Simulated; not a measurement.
**Si₂N (quartet): trial inputs and their diagnosis at a displaced geometry (v1)**

3 inputs are run for Si₂N (quartet) as typed; the log has to tell whether the result can be used and what must change.

Computed with an electronic-structure code, Gaussian basis. Level: the settings change from run to run.

22 further runs of the same task are left out: 1 for a known fault of the program, 10 that didn't finish, 11 set aside as unsound or not needed. Runs told in other sessions of the task aren't counted.

### 1 The geometry

The geometry is a PBE0/def2-TZVP stationary point (not a proven minimum) with its atoms shifted at random (size 0.040 Å).

3 atoms, charge 0, spin multiplicity 4.

Atoms are counted from 1 here; the program's logs count them from 0.

Bond lengths: N1–Si2 1.649 Å, Si2–Si3 2.202 Å. Angles: N1–Si2–Si3 177.5°.

### 2 Try 1

Input file in.yaml:

```yaml
crystal:
  periodic: [false, false, false]
  atoms:
    - {symbol: N, position_ang: [-0.015433, -0.009008, -1.833260]}
    - {symbol: Si, position_ang: [-0.016266, -0.025151, -0.183913]}
    - {symbol: Si, position_ang: [0.031698, 0.034159, 2.017173]}
basis:
  gaussian: {orbitals: def2-TZVPP}
magnetization: {spin_polarized: false, initial_magnetization: 3}
correlation: {method: fci, electrons: all, diis_vectors: 12}
scf: {omitted_lower_state_checks: [cluster_reference]}
```

The run is started by

```bash
dft run in.yaml --threads 1 --pin off --events-out ev --progress --plain --max-ram 2393MiB
```

The program printed:

```text
Error: "diis_vectors" apply only to coupled cluster; leave them out
```

Wall time 0.03 s (1 thread of Arm Neoverse V1, shared host).

Diagnosis: The run was refused. It says: «"diis_vectors" apply only to coupled cluster».

### 3 Try 2

Input file in.yaml:

```yaml
crystal:
  periodic: [false, false, false]
  atoms:
    - {symbol: N, position_ang: [-0.015433, -0.009008, -1.833260]}
    - {symbol: Si, position_ang: [-0.016266, -0.025151, -0.183913]}
    - {symbol: Si, position_ang: [0.031698, 0.034159, 2.017173]}
basis:
  gaussian: {orbitals: cc-pVDZ, fitting: {mean_field: def2-universal-jkfit}}
magnetization: {spin_polarized: false, initial_magnetization: 3}
correlation: {method: ccsdtqp, electrons: outside_noble_gas}
```

Launched as before.

The program printed:

```text
Error: YAML parse error: error: line 10 column 23: unknown variant `ccsdtqp`, expected one of mp2, rpa, ccsd, ccsd_t, bccd, bccd_t, ccsdt, ccsdt_q, ccsdt_q_b, ccsdtq, fci, sc_nevpt2, fic_nevpt4_sd, fic_mrcisd_q, fic_mrcisd_q_relaxed
  --> <input>:10:23
   |
 8 |   gaussian: {orbitals: cc-pVDZ, fitting: {mean_field: def2-universal-jkfit}}
 9 | magnetization: {spin_polarized: false, initial_magnetization: 3}
10 | correlation: {method: ccsdtqp, electrons: outside_noble_gas}
   |                       ^ unknown variant `ccsdtqp`, expected one of mp2, rpa, ccsd, ccsd_t, bccd, bccd_t, ccsdt, ccsdt_q, ccsdt_q_b, ccsdtq, fci, sc_nevpt2, fic_nevpt4_sd, fic_mrcisd_q, fic_mrcisd_q_relaxed
```

Wall time 0.03 s (1 thread of Arm Neoverse V1, shared host).

**Diagnosis.** The run was refused. The method's name isn't one that the program knows. Cure: name one from the list in the message.

### 4 Try 3

Input file in.yaml:

```yaml
crystal:
  periodic: [false, false, false]
  atoms:
    - {symbol: N, position_ang: [-0.015433, -0.009008, -1.833260]}
    - {symbol: Si, position_ang: [-0.016266, -0.025151, -0.183913]}
    - {symbol: Si, position_ang: [0.031698, 0.034159, 2.017173]}
basis:
  gaussian: {orbitals: cc-pVDZ}
magnetization: {spin_polarized: false, initial_magnetization: 3}
correlation: {active_space: {window: {electrons: 19, orbitals: 14}}}
accuracy: high
```

Launched as before.

The program printed:

```text
Functional definition: HF
  name "HF"
  cite "Fock, Z. Phys. 61, 126 (1930) doi:10.1007/BF01340294"
  parent pbe
  exchange = exact_x
  correlation = 0
987 factors; integrals over basis functions are off by at most 3.1e-9 eV
mean field evaluation 1: about -17191.6580 eV, gradient 4.2e1 eV
mean field evaluation 2: about -17191.6733 eV, gradient 4.2e1 eV
mean field evaluation 4: about -17196.2063 eV, gradient 2.5e1 eV
mean field evaluation 8: about -17199.3253 eV, gradient 5.4e-1 eV
mean field evaluation 16: about -17199.4530 eV, gradient 5.8e-2 eV
mean field evaluation 32: about -17201.2332 eV, gradient 5.8e-7 eV
mean field evaluation 64: about -17201.2332 eV, gradient 1.4e-7 eV
mean field evaluation 96: about -17201.2332 eV, gradient 1.2e-8 eV
mean field evaluation 128: about -17199.4639 eV, gradient 2.2e-8 eV
mean field evaluation 160: about -17201.2331 eV, gradient 1.5e-1 eV
mean field evaluation 192: about -17198.7575 eV, gradient 1.6e0 eV
mean field evaluation 224: about -17201.2332 eV, gradient 1.6e-2 eV
mean field evaluation 256: about -17201.2332 eV, gradient 3.6e-3 eV
mean field evaluation 288: about -17201.2332 eV, gradient 3.6e-3 eV
mean field evaluation 320: about -17197.8997 eV, gradient 3.7e0 eV
mean field evaluation 352: about -17199.2722 eV, gradient 3.8e0 eV
mean field evaluation 384: about -17201.2332 eV, gradient 2.5e-8 eV
mean field evaluation 416: about -17199.3152 eV, gradient 2.5e-2 eV
mean field evaluation 448: about -17200.0187 eV, gradient 3.1e0 eV
mean field evaluation 480: about -17201.2332 eV, gradient 2.2e-2 eV
mean field evaluation 512: about -17198.5005 eV, gradient 1.7e-1 eV
mean field -17201.23323604 eV, -632.1336620098 hartree, gradient 6.9e-8 eV, S^2 3.750000; 17 other end points of the search recorded, 0 dependent functions left out
reference -17201.23323604 eV, -632.1336620098 hartree; 19, 16 occupied and 31, 34 virtual orbitals, 987 factors
```

It took 99 s on 1 thread of Arm Neoverse V1, shared host.

**Diagnosis.** The run was cut at its time limit. The job is too large for the time given. Cure: a smaller basis or space, or a lower level; a longer limit helps only where the log shows it near its end.

### 5 How the runs ended

```csv
try,level,ended,cause,time
1,FCI/def2-TZVPP,refused,"diis_vectors" apply only to coupled cluster,0.03 s
2,'ccsdtqp'/cc-pVDZ,refused,the method's name isn't one that the program knows,0.03 s
3,"CASSCF(19,14)/cc-pVDZ",cut at its time limit,the job is too large for the time given,99 s
```

2 refused, 1 cut at its time limit.
